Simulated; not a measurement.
**BHO (singlet): PBE0, B3LYP over a scan of the distance B1–H3, 6-31G**

How well do these functionals follow the top wave-function level for BHO (singlet) over a scan of the distance B1–H3?

Method: 6-31G, all electrons in the functionals; program: unnamed code, Gaussian basis.

Plan: PBE0, B3LYP, at 0.932 Å; 1.039 Å; 1.173 Å; 1.276 Å; 1.444 Å; 1.580 Å; 1.872 Å; 2.184 Å; 2.535 Å; 3.111 Å; 4.049 Å.

27 further runs of the same task are left out: 4 for a known fault of the program, 2 for a mislabelled method, 16 that didn't finish, 5 set aside as unsound or not needed.

**1. The geometry**

The geometry derives from a PBE0/def2-TZVP stationary point (not a proven minimum). One bond is set to the value named and the two fragments are kept rigid.

3 atoms, charge 0, spin multiplicity 1.

Atoms are counted from 1 here; the program's logs count them from 0.

Bond lengths: B1–O2 1.198 Å, B1–H3 1.173 Å. Angles: O2–B1–H3 180.0°.

No dispersion term is added. B3LYP takes the VWN-RPA correlation.

The geometry shown and the zero of energy belong to the point 1.173 Å. The yardstick, FCI, and other wave-function levels (R restricted, U unrestricted, valence and pair active spaces) come from earlier runs.

**2. PBE0, 0.932 Å**

File in.yaml:

```yaml
crystal:
  periodic: [false, false, false]
  atoms:
    - {symbol: B, position_ang: [0.000000, 0.000000, 0.088654]}
    - {symbol: O, position_ang: [0.000000, 0.000000, -1.109307]}
    - {symbol: H, position_ang: [0.000000, 0.000000, 1.020654]}
basis:
  gaussian: {orbitals: 6-31G}
hamiltonian: {xc: {name: PBE0}}
output: {forces: true, orbitals: {seedname: orbitals}}
```

Command:

```sh
dft run in.yaml --threads 1 --pin off --events-out ev --progress --plain --max-ram 2393MiB
```

Log:

```text
Functional definition: PBE0
  name "PBE0"
  cite "Adamo & Barone, J. Chem. Phys. 110, 6158 (1999) doi:10.1063/1.478522"
  cite "Perdew, Burke & Ernzerhof, Phys. Rev. Lett. 77, 3865 (1996) doi:10.1103/PhysRevLett.77.3865"
  parent pbe
  parameter a = 0.25
  parameter kappa = 0.804
  parameter beta = 0.06672455060314922
  exchange = (1 - a)*pbe_x(kappa = kappa, mu = beta*pi^2/3) + a*exact_x
  correlation = pbe_c(beta = beta)
233 factors; integrals over basis functions are off by at most 1.1e-4 eV
mean field evaluation 1: about -2730.9422 eV, gradient 4.6e1 eV
mean field evaluation 2: about -2708.9958 eV, gradient 1.1e2 eV
mean field evaluation 4: about -2734.9759 eV, gradient 1.0e0 eV
mean field evaluation 8: about -2734.9754 eV, gradient 1.0e-3 eV
mean field -2734.97542683 eV, -100.5084931030 hartree, gradient 1.7e-5 eV, S^2 0.000000; 0 other end points of the search recorded, 0 dependent functions left out
the calculation of the forces begins
reference -2734.97543805 eV, -100.5084935155 hartree; 7, 7 occupied and 13, 13 virtual orbitals, 233 factors
Total energy: -2734.97543805 eV, -100.5084935155 hartree
Atom 0 at     0.000000     0.000000     0.088654 Å, force     0.000000    -0.000000   -10.994367 eV/Å
Atom 1 at     0.000000     0.000000    -1.109307 Å, force    -0.000000     0.000000    -1.505661 eV/Å
Atom 2 at     0.000000     0.000000     1.020654 Å, force    -0.000000     0.000000    12.500028 eV/Å
Dipole moment:     0.000000     0.000000     0.540359 e Å
```

It took 0.33 s on 1 thread of Arm Neoverse V1, shared host.

**3. PBE0, 1.039 Å**

File in.yaml:

```yaml
crystal:
  periodic: [false, false, false]
  atoms:
    - {symbol: B, position_ang: [0.000000, 0.000000, 0.052987]}
    - {symbol: O, position_ang: [0.000000, 0.000000, -1.144974]}
    - {symbol: H, position_ang: [0.000000, 0.000000, 1.091987]}
basis:
  gaussian: {orbitals: 6-31G}
hamiltonian: {xc: {name: PBE0}}
output: {orbitals: {seedname: orbitals}}
```

Same command.

Log:

```text
Functional definition: PBE0
  name "PBE0"
  cite "Adamo & Barone, J. Chem. Phys. 110, 6158 (1999) doi:10.1063/1.478522"
  cite "Perdew, Burke & Ernzerhof, Phys. Rev. Lett. 77, 3865 (1996) doi:10.1103/PhysRevLett.77.3865"
  parent pbe
  parameter a = 0.25
  parameter kappa = 0.804
  parameter beta = 0.06672455060314922
  exchange = (1 - a)*pbe_x(kappa = kappa, mu = beta*pi^2/3) + a*exact_x
  correlation = pbe_c(beta = beta)
233 factors; integrals over basis functions are off by at most 1.6e-4 eV
mean field evaluation 1: about -2731.5255 eV, gradient 4.8e1 eV
mean field evaluation 2: about -2707.1771 eV, gradient 1.2e2 eV
mean field evaluation 4: about -2735.8801 eV, gradient 1.1e0 eV
mean field evaluation 8: about -2735.8808 eV, gradient 2.9e-3 eV
mean field -2735.88077161 eV, -100.5417639100 hartree, gradient 2.3e-5 eV, S^2 0.000000; 0 other end points of the search recorded, 0 dependent functions left out
reference -2735.88078299 eV, -100.5417643282 hartree; 7, 7 occupied and 13, 13 virtual orbitals, 233 factors
Total energy: -2735.88078299 eV, -100.5417643282 hartree
```

Wall time 0.24 s (1 thread of Arm Neoverse V1, shared host).

The fields below are evaluated on a grid from the run's orbitals.

Frontier orbitals at PBE0/6-31G, with the share of their density that lies nearest to each atom:

```csv
orbital,energy (eV),lies on
HOMO,-10.43,O2 74 %; B1 24 %
LUMO,0.56,B1 58 %; O2 26 %; H3 16 %
```

ELF in a plane through or near 3 of the atoms.

Values, 10 rows by 14 columns:
```
0.00 0.00 0.00 0.00 0.00 0.00 0.00 0.00 0.00 0.00 0.00 0.00 0.00 0.00
0.00 0.00 0.00 0.00 0.01 0.03 0.03 0.04 0.04 0.01 0.00 0.00 0.00 0.00
0.00 0.00 0.00 0.06 0.22 0.21 0.21 0.21 0.27 0.24 0.08 0.00 0.00 0.00
0.00 0.00 0.10 0.42 0.69 0.62 0.60 0.50 0.72 0.90 0.82 0.13 0.00 0.00
0.00 0.00 0.26 0.68 0.87 0.71 0.54 0.15 0.89 1.00 1.00 0.59 0.02 0.00
0.00 0.01 0.29 0.73 0.81 0.21 0.45 0.86 0.80 1.00 1.00 0.69 0.03 0.00
0.00 0.00 0.18 0.58 0.83 0.77 0.67 0.35 0.87 0.99 0.97 0.37 0.01 0.00
0.00 0.00 0.03 0.21 0.47 0.41 0.41 0.38 0.50 0.60 0.39 0.02 0.00 0.00
0.00 0.00 0.00 0.02 0.12 0.13 0.12 0.14 0.17 0.12 0.02 0.00 0.00 0.00
0.00 0.00 0.00 0.00 0.00 0.00 0.00 0.00 0.00 0.00 0.00 0.00 0.00 0.00
```
The map spans 7.5 Å across and 5.2 Å up, centred on the molecule. Atoms in the plane (x, y in Å): B1 (0.1, 0.0), O2 (-1.1, 0.0), H3 (1.1, 0.0).

log10 of the density (e/Å³) in the same plane.

Ten even steps from ' ' (-4.0) to '@' (1.4):
```
                                                        
                  ....................                  
            ....::::::::::::::::::::::....              
          ..::----------------------::::::..            
        ..::----==================------::....          
      ..::--====++++++++++++++++++====----::....        
      ::--====++****************++++++====--::::..      
    ..::====++**########**************++==--::::..      
    ..--==++**##%%%%%%%%##%%%%########**++==--::..      
    ..--==++**##%%@@@@%%%%@@@@%%######**++==--::..      
    ::--==++**##%%@@@@%%%%@@@@%%######**++==--::..      
    ..--==++**##%%%%%%%%##############**++==--::..      
    ..::====++**##########************++==--::::..      
      ::--====++****************++++++====--::::..      
      ..::--====++++++++++++++++++====----::....        
        ..::----==================----::::....          
        ....::----------------------::::::..            
            ....::::::::::::::::::::::....              
                  ....................                  
                                                        
```
The map spans 7.5 Å across and 5.2 Å up, centred on the molecule. Atoms in the plane (x, y in Å): B1 (0.1, 0.0), O2 (-1.1, 0.0), H3 (1.1, 0.0).

On the surface of density 0.002 e/bohr³ the electrostatic potential runs from -1.80 V near O2 to 1.49 V near H3.

**4. PBE0, 1.173 Å**

File in.yaml:

```yaml
crystal:
  periodic: [false, false, false]
  atoms:
    - {symbol: B, position_ang: [0.000000, 0.000000, 0.008418]}
    - {symbol: O, position_ang: [0.000000, 0.000000, -1.189543]}
    - {symbol: H, position_ang: [0.000000, 0.000000, 1.181125]}
basis:
  gaussian: {orbitals: 6-31G}
hamiltonian: {xc: {name: PBE0}}
output: {forces: true, orbitals: {seedname: orbitals}}
```

Same command.

Log, cut to the lines that bear on the results:

```text
Functional definition: PBE0
  name "PBE0"
  cite "Adamo & Barone, J. Chem. Phys. 110, 6158 (1999) doi:10.1063/1.478522"
  cite "Perdew, Burke & Ernzerhof, Phys. Rev. Lett. 77, 3865 (1996) doi:10.1103/PhysRevLett.77.3865"
  parent pbe
[...]
233 factors; integrals over basis functions are off by at most 1.9e-4 eV
[...]
mean field -2736.16986343 eV, -100.5523878386 hartree, gradient 2.1e-5 eV, S^2 0.000000; 0 other end points of the search recorded, 0 dependent functions left out
[...]
reference -2736.16987501 eV, -100.5523882641 hartree; 7, 7 occupied and 13, 13 virtual orbitals, 233 factors
Total energy: -2736.16987501 eV, -100.5523882641 hartree
Atom 0 at     0.000000     0.000000     0.008418 Å, force    -0.000000    -0.000000     2.026621 eV/Å
Atom 1 at     0.000000     0.000000    -1.189543 Å, force     0.000000     0.000000    -1.860886 eV/Å
Atom 2 at     0.000000     0.000000     1.181125 Å, force     0.000000     0.000000    -0.165736 eV/Å
Dipole moment:    -0.000000     0.000000     0.548631 e Å
```

It took 0.3 s on 1 thread of Arm Neoverse V1, shared host.

**5. PBE0, 1.276 Å**

File in.yaml:

```yaml
crystal:
  periodic: [false, false, false]
  atoms:
    - {symbol: B, position_ang: [0.000000, 0.000000, -0.026013]}
    - {symbol: O, position_ang: [0.000000, 0.000000, -1.223974]}
    - {symbol: H, position_ang: [0.000000, 0.000000, 1.249987]}
basis:
  gaussian: {orbitals: 6-31G}
hamiltonian: {xc: {name: PBE0}}
output: {orbitals: {seedname: orbitals}}
```

Same command.

Log:

```text
Functional definition: PBE0
  name "PBE0"
  cite "Adamo & Barone, J. Chem. Phys. 110, 6158 (1999) doi:10.1063/1.478522"
  cite "Perdew, Burke & Ernzerhof, Phys. Rev. Lett. 77, 3865 (1996) doi:10.1103/PhysRevLett.77.3865"
  parent pbe
  parameter a = 0.25
  parameter kappa = 0.804
  parameter beta = 0.06672455060314922
  exchange = (1 - a)*pbe_x(kappa = kappa, mu = beta*pi^2/3) + a*exact_x
  correlation = pbe_c(beta = beta)
233 factors; integrals over basis functions are off by at most 2.2e-4 eV
mean field evaluation 1: about -2731.1484 eV, gradient 5.0e1 eV
mean field evaluation 2: about -2702.1167 eV, gradient 1.3e2 eV
mean field evaluation 4: about -2736.0244 eV, gradient 1.4e0 eV
mean field evaluation 8: about -2736.0287 eV, gradient 7.7e-3 eV
mean field -2736.02867287 eV, -100.5471991810 hartree, gradient 2.2e-5 eV, S^2 0.000000; 0 other end points of the search recorded, 0 dependent functions left out
reference -2736.02868460 eV, -100.5471996122 hartree; 7, 7 occupied and 13, 13 virtual orbitals, 233 factors
Total energy: -2736.02868460 eV, -100.5471996122 hartree
```

Run time: 0.24 s. Hardware: 1 thread of Arm Neoverse V1, shared host.

From 1.173 Å: +0.141 eV.

**6. PBE0, 1.444 Å**

File in.yaml:

```yaml
crystal:
  periodic: [false, false, false]
  atoms:
    - {symbol: B, position_ang: [0.000000, 0.000000, -0.082013]}
    - {symbol: O, position_ang: [0.000000, 0.000000, -1.279974]}
    - {symbol: H, position_ang: [0.000000, 0.000000, 1.361987]}
basis:
  gaussian: {orbitals: 6-31G}
hamiltonian: {xc: {name: PBE0}}
output: {forces: true, orbitals: {seedname: orbitals}}
```

Same command.

Log, cut to the lines that bear on the results:

```text
Functional definition: PBE0
  name "PBE0"
  cite "Adamo & Barone, J. Chem. Phys. 110, 6158 (1999) doi:10.1063/1.478522"
  cite "Perdew, Burke & Ernzerhof, Phys. Rev. Lett. 77, 3865 (1996) doi:10.1103/PhysRevLett.77.3865"
  parent pbe
[...]
233 factors; integrals over basis functions are off by at most 2.2e-4 eV
[...]
mean field -2735.46182490 eV, -100.5263679026 hartree, gradient 3.0e-5 eV, S^2 0.000000; 0 other end points of the search recorded, 0 dependent functions left out
[...]
reference -2735.46183691 eV, -100.5263683438 hartree; 7, 7 occupied and 13, 13 virtual orbitals, 233 factors
Total energy: -2735.46183691 eV, -100.5263683438 hartree
Atom 0 at     0.000000     0.000000    -0.082013 Å, force    -0.000000    -0.000000     6.150503 eV/Å
Atom 1 at     0.000000     0.000000    -1.279974 Å, force     0.000000     0.000000    -2.057653 eV/Å
Atom 2 at     0.000000     0.000000     1.361987 Å, force     0.000000     0.000000    -4.092850 eV/Å
Dipole moment:    -0.000000     0.000000     0.548998 e Å
```

Run time: 0.3 s. Hardware: 1 thread of Arm Neoverse V1, shared host.

From 1.173 Å: +0.708 eV.

**7. PBE0, 1.580 Å**

File in.yaml:

```yaml
crystal:
  periodic: [false, false, false]
  atoms:
    - {symbol: B, position_ang: [0.000000, 0.000000, -0.127346]}
    - {symbol: O, position_ang: [0.000000, 0.000000, -1.325307]}
    - {symbol: H, position_ang: [0.000000, 0.000000, 1.452654]}
basis:
  gaussian: {orbitals: 6-31G}
hamiltonian: {xc: {name: PBE0}}
output: {orbitals: {seedname: orbitals}}
```

Same command.

Log:

```text
Functional definition: PBE0
  name "PBE0"
  cite "Adamo & Barone, J. Chem. Phys. 110, 6158 (1999) doi:10.1063/1.478522"
  cite "Perdew, Burke & Ernzerhof, Phys. Rev. Lett. 77, 3865 (1996) doi:10.1103/PhysRevLett.77.3865"
  parent pbe
  parameter a = 0.25
  parameter kappa = 0.804
  parameter beta = 0.06672455060314922
  exchange = (1 - a)*pbe_x(kappa = kappa, mu = beta*pi^2/3) + a*exact_x
  correlation = pbe_c(beta = beta)
233 factors; integrals over basis functions are off by at most 2.3e-4 eV
mean field evaluation 1: about -2729.5668 eV, gradient 5.2e1 eV
mean field evaluation 2: about -2689.9211 eV, gradient 1.5e2 eV
mean field evaluation 4: about -2734.8485 eV, gradient 2.6e0 eV
mean field evaluation 8: about -2734.8664 eV, gradient 1.6e-1 eV
mean field -2734.86642071 eV, -100.5044872020 hartree, gradient 1.4e-5 eV, S^2 0.000000; 0 other end points of the search recorded, 0 dependent functions left out
reference -2734.86643295 eV, -100.5044876520 hartree; 7, 7 occupied and 13, 13 virtual orbitals, 233 factors
Total energy: -2734.86643295 eV, -100.5044876520 hartree
```

It took 0.24 s on 1 thread of Arm Neoverse V1, shared host.

From 1.173 Å: +1.303 eV.

**8. PBE0, 1.872 Å**

File in.yaml:

```yaml
crystal:
  periodic: [false, false, false]
  atoms:
    - {symbol: B, position_ang: [0.000000, 0.000000, -0.224680]}
    - {symbol: O, position_ang: [0.000000, 0.000000, -1.422641]}
    - {symbol: H, position_ang: [0.000000, 0.000000, 1.647320]}
basis:
  gaussian: {orbitals: 6-31G}
magnetization: {spin_polarized: true, initial_magnetization: 0}
hamiltonian: {xc: {name: PBE0}}
output: {forces: true, orbitals: {seedname: orbitals}}
```

Launched as before.

Log, cut to the lines that bear on the results:

```text
Functional definition: PBE0
  name "PBE0"
  cite "Adamo & Barone, J. Chem. Phys. 110, 6158 (1999) doi:10.1063/1.478522"
  cite "Perdew, Burke & Ernzerhof, Phys. Rev. Lett. 77, 3865 (1996) doi:10.1103/PhysRevLett.77.3865"
  parent pbe
[...]
233 factors; integrals over basis functions are off by at most 2.0e-4 eV
[...]
mean field -2733.52459746 eV, -100.4551761070 hartree, gradient 3.3e-5 eV, S^2 0.000000; 1 other end points of the search recorded, 0 dependent functions left out
[...]
reference -2733.52461031 eV, -100.4551765794 hartree; 7, 7 occupied and 13, 13 virtual orbitals, 233 factors
Total energy: -2733.52461031 eV, -100.4551765794 hartree
Atom 0 at     0.000000     0.000000    -0.224680 Å, force    -0.000000     0.000000     6.654459 eV/Å
Atom 1 at     0.000000     0.000000    -1.422641 Å, force     0.000000    -0.000000    -2.196313 eV/Å
Atom 2 at     0.000000     0.000000     1.647320 Å, force     0.000000    -0.000000    -4.458146 eV/Å
Dipole moment:     0.000000     0.000000     0.548263 e Å
```

It took 0.48 s on 1 thread of Arm Neoverse V1, shared host.

From the report: ⟨S²⟩ of the determinant 0.000 (pure singlet: 0.00).

From 1.173 Å: +2.645 eV.

**9. PBE0, 2.184 Å**

File in.yaml:

```yaml
crystal:
  periodic: [false, false, false]
  atoms:
    - {symbol: B, position_ang: [0.000000, 0.000000, 0.328680]}
    - {symbol: O, position_ang: [0.000000, 0.000000, 1.526641]}
    - {symbol: H, position_ang: [0.000000, 0.000000, -1.855320]}
basis:
  gaussian: {orbitals: 6-31G}
magnetization: {spin_polarized: true, initial_magnetization: 0}
hamiltonian: {xc: {name: PBE0}}
output: {orbitals: {seedname: orbitals}}
```

Same command.

Log:

```text
Functional definition: PBE0
  name "PBE0"
  cite "Adamo & Barone, J. Chem. Phys. 110, 6158 (1999) doi:10.1063/1.478522"
  cite "Perdew, Burke & Ernzerhof, Phys. Rev. Lett. 77, 3865 (1996) doi:10.1103/PhysRevLett.77.3865"
  parent pbe
  parameter a = 0.25
  parameter kappa = 0.804
  parameter beta = 0.06672455060314922
  exchange = (1 - a)*pbe_x(kappa = kappa, mu = beta*pi^2/3) + a*exact_x
  correlation = pbe_c(beta = beta)
233 factors; integrals over basis functions are off by at most 1.1e-4 eV
mean field evaluation 1: about -2726.2060 eV, gradient 3.8e1 eV
mean field evaluation 2: about -2631.7546 eV, gradient 1.3e2 eV
mean field evaluation 4: about -2732.0333 eV, gradient 4.4e0 eV
mean field evaluation 8: about -2732.2365 eV, gradient 2.4e-2 eV
mean field evaluation 16: about -2732.2653 eV, gradient 3.0e-1 eV
mean field -2732.26942181 eV, -100.4090492527 hartree, gradient 2.1e-5 eV, S^2 0.240893; 3 other end points of the search recorded, 0 dependent functions left out
reference -2732.26943608 eV, -100.4090497772 hartree; 7, 7 occupied and 13, 13 virtual orbitals, 233 factors
Total energy: -2732.26943608 eV, -100.4090497772 hartree
```

Run time: 0.72 s. Hardware: 1 thread of Arm Neoverse V1, shared host.

From the report: ⟨S²⟩ of the determinant 0.241 (pure singlet: 0.00).

From 1.173 Å: +3.900 eV.

Orbitals, density, ELF and potential are computed afterwards from the orbital file.

Frontier orbitals at PBE0/6-31G (alpha spin), with the share of their density that lies nearest to each atom:

```csv
orbital,energy (eV),lies on
HOMO,-9.96,H3 74 %; B1 21 %
LUMO,-3.68,B1 63 %; H3 30 %; O2 7 %
```

ELF in a plane through or near 3 of the atoms.

Ten even steps from ' ' (0.00) to '@' (1.00):
```
                                                        
                                                        
                          ..                            
            ..----::::::::::....    ....                
          ..==++++==----====::::....::::..              
        ..++@@@@@@%%******++====----======::            
        ++@@@@@@@@@@%%######++++++++******==..          
      ::%%@@@@@@@@@@@@%%%%##==++####%%%%##**::          
      ==@@@@@@@@@@@@@@@@@@**....##%%**%%%%##--..        
      **@@@@@@@@@@@@@@@@@@==**--++##::**%%##--..        
      **@@@@@@@@@@@@@@@@@@--##==++##==++%%##--..        
      ++@@@@@@@@@@@@@@@@@@**  ..##%%**%%%%##--..        
      ::%%@@@@@@@@@@@@%%%%##==++######%%##**::          
        ++@@@@@@@@@@%%######++++++++******==..          
        ..++@@@@@@%%******++====----======::            
            ==****==----====::......::::..              
            ::----::::::::::....    ....                
                                                        
                                                        
                                                        
```
The map spans 8.9 Å across and 5.2 Å up, centred on the molecule. Atoms in the plane (x, y in Å): B1 (0.3, 0.0), O2 (1.5, 0.0), H3 (-1.9, 0.0).

log10 of the density (e/Å³) in the same plane.

Ten even steps from '0' (-4.0) to '9' (1.5):
```
0000000000000000000000000000
0000000001111111111000000000
0000001122222222222211000000
0000112223333333333332100000
0000122333333444444433100000
0001233444444455555544210000
0012234455555556666655321000
0012345555555666677765431000
0012345666566677778876432000
0023346676666698789876432000
0023346676666699789876432000
0012345666566677788876432000
0012345555555666677765431000
0012234455555556666655321000
0001233444444455555544210000
0000122333333444444433100000
0000112223333333333332100000
0000001122222222222211000000
0000000001111111111000000000
0000000000000000000000000000
```
The map spans 8.9 Å across and 5.2 Å up, centred on the molecule. Atoms in the plane (x, y in Å): B1 (0.3, 0.0), O2 (1.5, 0.0), H3 (-1.9, 0.0).

On the surface of density 0.002 e/bohr³ the electrostatic potential runs from -1.72 V near O2 to 1.31 V near H3.

The spin density lies nearest to B1 47 % (beta excess); H3 45 %; O2 7 %.

**10. PBE0, 2.535 Å**

File in.yaml:

```yaml
crystal:
  periodic: [false, false, false]
  atoms:
    - {symbol: B, position_ang: [0.000000, 0.000000, -0.445680]}
    - {symbol: O, position_ang: [0.000000, 0.000000, -1.643641]}
    - {symbol: H, position_ang: [0.000000, 0.000000, 2.089320]}
basis:
  gaussian: {orbitals: 6-31G}
magnetization: {spin_polarized: true, initial_magnetization: 0}
hamiltonian: {xc: {name: PBE0}}
output: {orbitals: {seedname: orbitals}}
```

Same command.

Log, cut to the lines that bear on the results:

```text
Functional definition: PBE0
  name "PBE0"
  cite "Adamo & Barone, J. Chem. Phys. 110, 6158 (1999) doi:10.1063/1.478522"
  cite "Perdew, Burke & Ernzerhof, Phys. Rev. Lett. 77, 3865 (1996) doi:10.1103/PhysRevLett.77.3865"
  parent pbe
[...]
233 factors; integrals over basis functions are off by at most 1.1e-4 eV
[...]
mean field -2731.59435725 eV, -100.3842410878 hartree, gradient 2.4e-5 eV, S^2 0.743596; 3 other end points of the search recorded, 0 dependent functions left out
reference -2731.59437344 eV, -100.3842416828 hartree; 7, 7 occupied and 13, 13 virtual orbitals, 233 factors
Total energy: -2731.59437344 eV, -100.3842416828 hartree
```

It took 1 s on 1 thread of Arm Neoverse V1, shared host.

From the report: ⟨S²⟩ of the determinant 0.744 (pure singlet: 0.00). The determinant is far from a pure spin state, so its energy mixes those of several spin states (harmless only where they are near-degenerate, as at dissociation).

From 1.173 Å: +4.576 eV.

(Continued in part 2 of 2.)
